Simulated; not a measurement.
# BSiH (singlet): correlated methods under varied settings at distance Si1–B2 = 1.821 Å

What do other methods and options give for BSiH (singlet) at this geometry, and how long do they take?

The runs use an electronic-structure code, Gaussian basis; the settings change from run to run.

24 further runs of the same task are left out: 3 for a known fault of the program, 15 that didn't finish, 6 set aside as unsound or not needed.

## 1. The system

The geometry derives from a PBE0/def2-TZVP stationary point (not a proven minimum). One bond is set to the value named and the two fragments are kept rigid.

3 atoms, charge 0, spin multiplicity 1.

Atoms are counted from 1 here; the program's logs count them from 0.

Bond lengths: Si1–B2 1.821 Å, Si1–H3 1.516 Å. Angles: B2–Si1–H3 180.0°.

As a file:

```tsv
atom	x (Å)	y (Å)	z (Å)
Si1	0.0000	0.0000	0.1017
B2	0.0000	0.0000	-1.7193
H3	0.0000	0.0000	1.6176
```

## 2. NEVPT2(4,6)/STO-3G

Contents of in.yaml:

```yaml
crystal:
  periodic: [false, false, false]
  atoms:
    - {symbol: Si, position_ang: [0.000000, 0.000000, 0.101712]}
    - {symbol: B, position_ang: [0.000000, 0.000000, -1.719288]}
    - {symbol: H, position_ang: [0.000000, 0.000000, 1.617577]}
basis:
  gaussian: {orbitals: STO-3G}
correlation: {method: sc_nevpt2, electrons: all, active_space: {window: {electrons: 4, orbitals: 6}, states: [{multiplicity: 1, weights: [1, 1, 0.5, 0.5]}]}}
output: {forces: true}
```

Run with:

```
$ dft run in.yaml --threads 1 --pin off --events-out ev --progress --plain --max-ram 2393MiB
```

What it wrote, cut to the lines that bear on the results:

```text
Functional definition: HF
  name "HF"
  cite "Fock, Z. Phys. 61, 126 (1930) doi:10.1007/BF01340294"
  parent pbe
[...]
241 factors; integrals over basis functions are off by at most 3.5e-8 eV
[...]
mean field -8440.70002788 eV, -310.1900047127 hartree, gradient 9.8e-6 eV, S^2 0.000000; 5 other end points of the search recorded, 0 dependent functions left out; unrestricted orbitals would lower it
reference -8440.70002788 eV, -310.1900047127 hartree; 10, 10 occupied and 5, 5 virtual orbitals, 241 factors
state -8442.76072218 eV, -310.2657338312 hartree
state -8442.76072218 eV, -310.2657338312 hartree
state -8442.70659878 eV, -310.2637448331 hartree
state -8442.70659878 eV, -310.2637448331 hartree
state -8442.76072218 eV, -310.2657338312 hartree; corrected -8443.76406913 eV, -310.3026061516 hartree
state -8442.76072218 eV, -310.2657338312 hartree; corrected -8443.76406913 eV, -310.3026061516 hartree
state -8442.70659878 eV, -310.2637448331 hartree; corrected -8443.92057942 eV, -310.3083577989 hartree
state -8442.70659878 eV, -310.2637448331 hartree; corrected -8443.92057942 eV, -310.3083577989 hartree
[...]
Total energy: -8443.81623923 eV, -310.3045233674 hartree
Atom 0 at     0.000000     0.000000     0.101712 Å, force    -0.000000    -0.000000     2.152879 eV/Å
Atom 1 at     0.000000     0.000000    -1.719288 Å, force     0.000000     0.000000    -0.925476 eV/Å
Atom 2 at     0.000000     0.000000     1.617577 Å, force     0.000000     0.000000    -1.227403 eV/Å
Dipole moment:     0.000000     0.000000     0.302983 e Å
```

Wall time 0.72 s (1 thread of Arm Neoverse V1, shared host).

From the report: 56 determinants; active occupations (of the averaged states) 1.56, 1.09, 1.09, 0.11, 0.11, 0.05.

## 3. CASSCF(2,8)/def2-mTZVP

Contents of in.yaml:

```yaml
crystal:
  periodic: [false, false, false]
  atoms:
    - {symbol: Si, position_ang: [0.000000, 0.000000, 0.101712]}
    - {symbol: B, position_ang: [0.000000, 0.000000, -1.719288]}
    - {symbol: H, position_ang: [0.000000, 0.000000, 1.617577]}
basis:
  gaussian: {orbitals: def2-mTZVP}
correlation: {active_space: {window: {electrons: 2, orbitals: 8}}}
```

Same command.

What it wrote, cut to the lines that bear on the results:

```text
Functional definition: HF
  name "HF"
  cite "Fock, Z. Phys. 61, 126 (1930) doi:10.1007/BF01340294"
  parent pbe
[...]
393 factors; integrals over basis functions are off by at most 1.0e-3 eV
[...]
mean field -8542.41220575 eV, -313.9278583065 hartree, gradient 4.4e-6 eV, S^2 0.000000; 7 other end points of the search recorded, 0 dependent functions left out
reference -8542.41220575 eV, -313.9278583065 hartree; 10, 10 occupied and 34, 34 virtual orbitals, 393 factors
state -8543.54189913 eV, -313.9693737724 hartree
[...]
Total energy: -8543.54189913 eV, -313.9693737724 hartree
```

Run time: 8 s. Hardware: 1 thread of Arm Neoverse V1, shared host.

From the report: 64 determinants; active occupations 1.85, 0.10, 0.03, 0.01, 0.00, 0.00, 0.00, 0.00.

## 4. CCSDT on UHF/6-31G

Changes to in.yaml since step 3:

```diff
@@ -7,3 +7,5 @@
 basis:
-  gaussian: {orbitals: def2-mTZVP}
-correlation: {active_space: {window: {electrons: 2, orbitals: 8}}}
+  gaussian: {orbitals: 6-31G, point_charges: [{charge: -0.50, position_ang: [3.547, -0.618, -0.772]}]}
+magnetization: {spin_polarized: true, initial_magnetization: 0}
+correlation: {method: ccsdt, electrons: outside_noble_gas}
+scf: {omitted_lower_state_checks: [cluster_reference]}
```

The command is unchanged.

What it wrote, cut to the lines that bear on the results:

```text
Functional definition: HF
  name "HF"
  cite "Fock, Z. Phys. 61, 126 (1930) doi:10.1007/BF01340294"
  parent pbe
[...]
492 factors; integrals over basis functions are off by at most 1.2e-7 eV
[...]
mean field -8542.80319274 eV, -313.9422268131 hartree, gradient 2.6e-6 eV, S^2 1.585727; 12 other end points of the search recorded, 0 dependent functions left out
6 core orbitals not correlated: weight in the atoms' cores, before any rotation towards them, 1.000 or more for the frozen orbitals, at most 0.000 for the correlated occupied ones
reference -8542.80319274 eV, -313.9422268131 hartree; 4, 4 occupied and 14, 14 virtual orbitals, 492 factors
second order -1.60599611 eV of doubles, -0.00000000 eV of singles
cycle   1  -1.98851821 eV  change   -3.8e-1 eV  update   8.8e-2
[...]
cycle  39  -2.98701626 eV  change    1.8e-7 eV  update   4.3e-7
WARN: the results are in doubt because among natural orbitals full CI differs from the method by +0.563 eV
Total energy: -8545.79020900 eV, -314.0519976361 hartree
In doubt: among natural orbitals full CI differs from the method by +0.563 eV
Checks for a lower state left out: cluster_reference
```

Wall time 2.2 s (1 thread of Arm Neoverse V1, shared host).

From the report: ⟨S²⟩ of the determinant 1.586 (pure singlet: 0.00); correlation -2.9870 eV; T1 0.102; largest double amplitude 0.45. The determinant is far from a pure spin state, so its energy mixes those of several spin states (harmless only where they are near-degenerate, as at dissociation). Mind the lines of doubt at the end of the log.

## 5. CCSD(T) on RHF/STO-3G

Contents of in.yaml:

```yaml
crystal:
  periodic: [false, false, false]
  atoms:
    - {symbol: Si, position_ang: [0.000000, 0.000000, 0.101712]}
    - {symbol: B, position_ang: [0.000000, 0.000000, -1.719288]}
    - {symbol: H, position_ang: [0.000000, 0.000000, 1.617577]}
basis:
  gaussian: {orbitals: STO-3G, point_charges: [{charge: 0.50, position_ang: [2.563, 0.344, -0.276]}]}
magnetization: {spin_polarized: false}
correlation: {method: ccsd_t, electrons: valence}
accuracy: high
```

Launched as before.

What it wrote, cut to the lines that bear on the results:

```text
Functional definition: HF
  name "HF"
  cite "Fock, Z. Phys. 61, 126 (1930) doi:10.1007/BF01340294"
  parent pbe
[...]
244 factors; integrals over basis functions are off by at most 1.5e-8 eV
[...]
mean field -8440.82487573 eV, -310.1945927864 hartree, gradient 3.1e-8 eV, S^2 0.000000; 7 other end points of the search recorded, 0 dependent functions left out; unrestricted orbitals would lower it
determinant -8440.82487573 eV, -310.1945927864 hartree, with singles and doubles -8444.00995520 eV, -310.3116422980 hartree
determinant -8440.27488562 eV, -310.1743810226 hartree, with singles and doubles -8443.54746824 eV, -310.2946462157 hartree
determinant -8437.57424060 eV, -310.0751341487 hartree, with singles and doubles -8443.31293855 eV, -310.2860274088 hartree
determinant -8440.82487573 eV, -310.1945927864 hartree, with singles and doubles -8444.01504704 eV, -310.3118294198 hartree
determinant -8440.27488562 eV, -310.1743810226 hartree, with singles and doubles -8443.51110299 eV, -310.2933098176 hartree
[...]
unrestricted determinant -8442.58191732 eV, -310.2591628738 hartree, S^2 1.7184
6 core orbitals not correlated: weight in the atoms' cores, before any rotation towards them, 0.999 or more for the frozen orbitals, at most 0.000 for the correlated occupied ones
reference -8440.82487573 eV, -310.1945927864 hartree; 4, 4 occupied and 5, 5 virtual orbitals, 244 factors
second order -2.04040095 eV of doubles, -0.00000000 eV of singles
cycle   1  -3.19017327 eV  change   -2.0e-6 eV  update   2.4e-6
[...]
cycle  24  -3.19017163 eV  change   3.7e-10 eV  update  5.6e-10
perturbative correction -0.14432520 eV, -0.0053038533 hartree
WARN: in the space of 8 natural orbitals, full CI finds another state of this spin 0.101 eV below this run's state, or below the method's energy where it doesn't find this run's state
WARN: the results are in doubt because among natural orbitals full CI differs from the method by -0.140 eV
Total energy: -8444.15937256 eV, -310.3171332848 hartree
In doubt: among natural orbitals full CI differs from the method by -0.140 eV
```

Run time: 0.57 s. Hardware: 1 thread of Arm Neoverse V1, shared host.

From the report: correlation -3.3345 eV; T1 0.043; largest double amplitude 0.16. The program marks this result as in doubt; its last lines say why.

## 6. MRCISD+Q(relaxed)(2,8)/6-31G

Contents of in.yaml:

```yaml
crystal:
  periodic: [false, false, false]
  atoms:
    - {symbol: Si, position_ang: [0.000000, 0.000000, 0.101712]}
    - {symbol: B, position_ang: [0.000000, 0.000000, -1.719288]}
    - {symbol: H, position_ang: [0.000000, 0.000000, 1.617577]}
basis:
  gaussian: {orbitals: 6-31G}
correlation: {method: fic_mrcisd_q_relaxed, electrons: valence, active_space: {window: {electrons: 2, orbitals: 8}}}
```

The command is unchanged.

What it wrote:

```text
Functional definition: HF
  name "HF"
  cite "Fock, Z. Phys. 61, 126 (1930) doi:10.1007/BF01340294"
  parent pbe
  exchange = exact_x
  correlation = 0
298 factors; integrals over basis functions are off by at most 1.7e-4 eV
mean field evaluation 1: about -8540.5085 eV, gradient 7.2e0 eV
mean field evaluation 2: about -8540.5104 eV, gradient 7.2e0 eV
mean field evaluation 4: about -8540.9371 eV, gradient 1.2e0 eV
mean field evaluation 8: about -8540.9692 eV, gradient 1.2e-3 eV
mean field evaluation 16: about -8539.3775 eV, gradient 4.9e-2 eV
mean field evaluation 32: about -8540.9542 eV, gradient 8.1e-1 eV
mean field -8540.96921021 eV, -313.8748291983 hartree, gradient 2.3e-6 eV, S^2 0.000000; 6 other end points of the search recorded, 0 dependent functions left out; unrestricted orbitals would lower it
reference -8540.96921021 eV, -313.8748291983 hartree; 10, 10 occupied and 14, 14 virtual orbitals, 298 factors
state -8541.96716851 eV, -313.9115034895 hartree
contracted CI cycle   1: correlation 0.00000000 eV, 0.0000000000 hartree, residual 8.89e0 eV
contracted CI cycle   2: correlation -2.02567464 eV, -0.0744421702 hartree, residual 2.34e0 eV
contracted CI cycle   3: correlation -2.22382998 eV, -0.0817242444 hartree, residual 1.04e0 eV
contracted CI cycle   4: correlation -2.26270469 eV, -0.0831528635 hartree, residual 5.66e-1 eV
contracted CI cycle   5: correlation -2.27459491 eV, -0.0835898210 hartree, residual 3.23e-1 eV
contracted CI cycle   6: correlation -2.27938920 eV, -0.0837660081 hartree, residual 2.11e-1 eV
contracted CI cycle   7: correlation -2.28112487 eV, -0.0838297928 hartree, residual 1.14e-1 eV
contracted CI cycle   8: correlation -2.28170106 eV, -0.0838509672 hartree, residual 6.50e-2 eV
contracted CI cycle   9: correlation -2.28187318 eV, -0.0838572927 hartree, residual 4.01e-2 eV
contracted CI cycle  10: correlation -2.28194126 eV, -0.0838597946 hartree, residual 2.60e-2 eV
contracted CI cycle  11: correlation -2.28197069 eV, -0.0838608761 hartree, residual 1.64e-2 eV
contracted CI cycle  12: correlation -2.28198331 eV, -0.0838613398 hartree, residual 1.08e-2 eV
contracted CI cycle  13: correlation -2.28198983 eV, -0.0838615794 hartree, residual 9.45e-3 eV
contracted CI cycle  14: correlation -2.28199478 eV, -0.0838617612 hartree, residual 8.59e-3 eV
contracted CI cycle  15: correlation -2.28199783 eV, -0.0838618734 hartree, residual 5.05e-3 eV
contracted CI cycle  16: correlation -2.28199870 eV, -0.0838619055 hartree, residual 2.65e-3 eV
contracted CI cycle  17: correlation -2.28199891 eV, -0.0838619133 hartree, residual 1.16e-3 eV
state -8541.96716851 eV, -313.9115034895 hartree; corrected -8544.48564390 eV, -314.0040557529 hartree
state -8541.66467573 eV, -313.9003870849 hartree
contracted CI cycle   1: correlation 0.00000000 eV, 0.0000000000 hartree, residual 9.41e0 eV
contracted CI cycle   2: correlation -2.30797197 eV, -0.0848164054 hartree, residual 2.65e0 eV
contracted CI cycle   3: correlation -2.55632618 eV, -0.0939432545 hartree, residual 1.38e0 eV
contracted CI cycle   4: correlation -2.61870899 eV, -0.0962357802 hartree, residual 7.37e-1 eV
contracted CI cycle   5: correlation -2.63495052 eV, -0.0968326458 hartree, residual 3.19e-1 eV
contracted CI cycle   6: correlation -2.63824621 eV, -0.0969537598 hartree, residual 1.35e-1 eV
contracted CI cycle   7: correlation -2.63892609 eV, -0.0969787450 hartree, residual 6.60e-2 eV
contracted CI cycle   8: correlation -2.63908056 eV, -0.0969844216 hartree, residual 2.86e-2 eV
contracted CI cycle   9: correlation -2.63911096 eV, -0.0969855388 hartree, residual 1.35e-2 eV
contracted CI cycle  10: correlation -2.63911680 eV, -0.0969857537 hartree, residual 5.37e-3 eV
contracted CI cycle  11: correlation -2.63911768 eV, -0.0969857858 hartree, residual 2.41e-3 eV
contracted CI cycle  12: correlation -2.63911782 eV, -0.0969857912 hartree, residual 1.00e-3 eV
contracted CI cycle  13: correlation -2.63911786 eV, -0.0969857923 hartree, residual 3.50e-4 eV
contracted CI cycle   1: correlation 0.00000000 eV, 0.0000000000 hartree, residual 9.41e0 eV
contracted CI cycle   2: correlation -2.30797197 eV, -0.0848164054 hartree, residual 2.65e0 eV
contracted CI cycle   3: correlation -2.55068943 eV, -0.0937361078 hartree, residual 1.41e0 eV
contracted CI cycle   4: correlation -2.61449521 eV, -0.0960809268 hartree, residual 7.95e-1 eV
contracted CI cycle   5: correlation -2.63413280 eV, -0.0968025950 hartree, residual 3.45e-1 eV
contracted CI cycle   6: correlation -2.63813661 eV, -0.0969497323 hartree, residual 1.43e-1 eV
contracted CI cycle   7: correlation -2.63889767 eV, -0.0969777008 hartree, residual 7.04e-2 eV
contracted CI cycle   8: correlation -2.63907372 eV, -0.0969841702 hartree, residual 3.08e-2 eV
contracted CI cycle   9: correlation -2.63910861 eV, -0.0969854527 hartree, residual 1.48e-2 eV
contracted CI cycle  10: correlation -2.63911581 eV, -0.0969857173 hartree, residual 7.39e-3 eV
contracted CI cycle  11: correlation -2.63911742 eV, -0.0969857761 hartree, residual 3.43e-3 eV
contracted CI cycle  12: correlation -2.63911779 eV, -0.0969857900 hartree, residual 1.33e-3 eV
contracted CI cycle  13: correlation -2.63911785 eV, -0.0969857922 hartree, residual 5.13e-4 eV
contracted CI cycle  14: correlation -2.63911786 eV, -0.0969857925 hartree, residual 1.84e-4 eV
state -8541.66467573 eV, -313.9003870849 hartree; corrected -8544.61170798 eV, -314.0086885225 hartree
state -8541.66467573 eV, -313.9003870849 hartree; corrected -8544.61170798 eV, -314.0086885225 hartree
state -8541.87081420 eV, -313.9079625339 hartree
contracted CI cycle   1: correlation 0.00000000 eV, 0.0000000000 hartree, residual 9.80e0 eV
contracted CI cycle   2: correlation -2.55082142 eV, -0.0937409582 hartree, residual 3.10e0 eV
contracted CI cycle   3: correlation -2.86052210 eV, -0.1051222484 hartree, residual 1.59e0 eV
contracted CI cycle   4: correlation -2.94168084 eV, -0.1081047769 hartree, residual 7.45e-1 eV
contracted CI cycle   5: correlation -2.95956952 eV, -0.1087621737 hartree, residual 2.95e-1 eV
contracted CI cycle   6: correlation -2.96255373 eV, -0.1088718415 hartree, residual 1.31e-1 eV
contracted CI cycle   7: correlation -2.96310658 eV, -0.1088921582 hartree, residual 5.07e-2 eV
contracted CI cycle   8: correlation -2.96318984 eV, -0.1088952181 hartree, residual 2.11e-2 eV
contracted CI cycle   9: correlation -2.96320463 eV, -0.1088957615 hartree, residual 9.34e-3 eV
contracted CI cycle  10: correlation -2.96320781 eV, -0.1088958786 hartree, residual 4.45e-3 eV
contracted CI cycle  11: correlation -2.96320849 eV, -0.1088959036 hartree, residual 2.06e-3 eV
contracted CI cycle  12: correlation -2.96320864 eV, -0.1088959091 hartree, residual 1.11e-3 eV
state -8541.87081420 eV, -313.9079625339 hartree; corrected -8545.27280565 eV, -314.0329834136 hartree
state -8541.87081420 eV, -313.9079625339 hartree; corrected -8545.27280565 eV, -314.0329834136 hartree
the orbitals are reached from a further start. From the first start the search ends at -8541.96658474 eV, -313.9114820363 hartree
WARN: 2 active orbitals are nearly empty or full. The corrections depend on them more than the energy does, and are more stable in an active space without them
WARN: the results are in doubt because another end's mean lies 0.096 eV lower, and its corrected mean 0.787 eV higher
Total energy: -8545.27280565 eV, -314.0329834136 hartree
In doubt: another end's mean lies 0.096 eV lower, and its corrected mean 0.787 eV higher
```

Wall time 7.5 s (1 thread of Arm Neoverse V1, shared host); peak memory 0.28 GiB.

From the report: 32 determinants; active occupations 1.00, 1.00, 0.00, 0.00, 0.00, 0.00, 0.00, 0.00. The program marks this result as in doubt; its last lines say why.

## 7. NEVPT2(4,9)/6-31G

Changes to in.yaml since step 6:

```diff
@@ -8,2 +8,3 @@
   gaussian: {orbitals: 6-31G}
-correlation: {method: fic_mrcisd_q_relaxed, electrons: valence, active_space: {window: {electrons: 2, orbitals: 8}}}
+correlation: {method: sc_nevpt2, electrons: valence, active_space: {window: {electrons: 4, orbitals: 9}}}
+accuracy: high
```

Same command.

What it wrote:

```text
Functional definition: HF
  name "HF"
  cite "Fock, Z. Phys. 61, 126 (1930) doi:10.1007/BF01340294"
  parent pbe
  exchange = exact_x
  correlation = 0
511 factors; integrals over basis functions are off by at most 3.3e-9 eV
mean field evaluation 1: about -8540.5078 eV, gradient 7.2e0 eV
mean field evaluation 2: about -8540.5102 eV, gradient 7.2e0 eV
mean field evaluation 4: about -8540.9371 eV, gradient 1.2e0 eV
mean field evaluation 8: about -8540.9692 eV, gradient 1.2e-3 eV
mean field evaluation 16: about -8539.3772 eV, gradient 8.4e-1 eV
mean field evaluation 32: about -8540.9692 eV, gradient 1.2e-8 eV
mean field -8540.96924289 eV, -313.8748303993 hartree, gradient 1.8e-8 eV, S^2 0.000000; 6 other end points of the search recorded, 0 dependent functions left out; unrestricted orbitals would lower it
reference -8540.96924289 eV, -313.8748303993 hartree; 10, 10 occupied and 14, 14 virtual orbitals, 511 factors
state -8543.14277412 eV, -313.9547061987 hartree
state -8543.14277412 eV, -313.9547061987 hartree; corrected -8544.55222094 eV, -314.0065024141 hartree
Total energy: -8544.55222094 eV, -314.0065024141 hartree
```

Run time: 14 s. Hardware: 1 thread of Arm Neoverse V1, shared host.

From the report: 648 determinants; active occupations 1.83, 0.99, 0.99, 0.16, 0.01, 0.01, 0.00, 0.00, 0.00.

## 8. All runs side by side

 † marks a result that the program doubts.

```tsv
level	correlated	functions	energy (eV)	time
NEVPT2(4,6)/STO-3G (mean of several states)	all	15	-8443.8162	0.72 s
CASSCF(2,8)/def2-mTZVP		44	-8543.5419	8 s
CCSDT on UHF/6-31G (beside a point charge) †	outside noble gas	24	-8545.7902	2.2 s
CCSD(T) on RHF/STO-3G (beside a point charge) †	valence	15	-8444.1594	0.57 s
MRCISD+Q(relaxed)(2,8)/6-31G †	valence	24	-8545.2728	7.5 s
NEVPT2(4,9)/6-31G	valence	24	-8544.5522	14 s
```

## 9. Results

```
quantity                                                    value
    runs                                                        6
quickest  CCSD(T) on RHF/STO-3G (beside a point charge) †, 0.57 s
 slowest                                  NEVPT2(4,9)/6-31G, 14 s
```

What this shows: Total energies in different bases, with other cores or another treatment of relativity can't be set against each other. NEVPT2(4,9)/6-31G took 24 times as long as CCSD(T) on RHF/STO-3G (beside a point charge) †; the jobs differ in more than the method.
